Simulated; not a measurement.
With LDA in a plane-wave PAW code, BN in the zinc blende structure (F-43m) relaxes to a = 3.581 Å. N has 4 nearest neighbours from 1.55 Å (tetrahedral); B has 4 nearest neighbours from 1.55 Å (tetrahedral). Against the elements it lies at -147 kJ/mol of atoms, with no fitted shifts.

It is gapped at this level: 4.39 eV (indirect). The valence maximum lies at Γ and the conduction minimum at X (3 equivalent valleys). Electrons at the band edge weigh 0.30, 0.30, 0.90 mₑ (principal values).

An equation-of-state fit gives a bulk modulus of 4020 kbar. The relaxed-ion elastic constants in GPa are C11 = 824, C12 = 191, C44 = 475. The elastic constants imply a Debye temperature near 1930 K. Perturbation theory gives ε∞ = 4.57. Letting the ions move raises it to ε0 = 6.74. Born charges are N -1.88, B +1.88 e. The phonon dispersion is stable (no imaginary branch). Without the LO–TO term the highest mode at Γ lies at 1068 cm⁻¹.

Measured, for comparison: gap (eV) 6.20 [room temperature; 300 K; as given in arXiv:1206.3780] against 4.39; a (Å) 3.593 [static lattice; 0 K; as given in Tamar Goldzak, Xiao Wang, Hong-Zhou Ye et al., The Journal of Chemical Physics (2022), arXiv:2208.04865] against 3.581; B₀ (GPa) 410 [static lattice; 0 K; as given in Daniel Mejia-Rodriguez, S. B. Trickey, Physical review. B. (2018), arXiv:1807.09216] against 402. The calculation is for a static lattice.

The LDA relaxation kept the symmetry of its start. The references are the lowest solids computed at this level, not always the standard phases (solids in place of the gases).

Potentials: the later of the program's two PAW sets.
